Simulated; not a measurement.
In r²SCAN+D4 in a plane-wave PAW code, Ta in the bcc (W type) structure (Im-3m) relaxes to a = 3.301 Å.

Electronic character: metallic (no gap).

Measured, for comparison: a (Å) 3.299 [static lattice; 0 K; as given in Daniel Mejia-Rodriguez, S. B. Trickey, Physical review. B. (2018), arXiv:1807.09216] against 3.301. The calculation is for a static lattice.

The cell was relaxed with r²SCAN+D4 under the symmetry of its start. The run is not spin-polarised. The pairwise dispersion correction was not fitted to metals. Scalar-relativistic: spin–orbit coupling is off unless named, which matters more the heavier the elements.

Potentials: the earlier of the program's two PAW sets. The files were generated under PBE; for other functionals the program regenerates the frozen cores, and for LDA and PBEsol the local potential too.
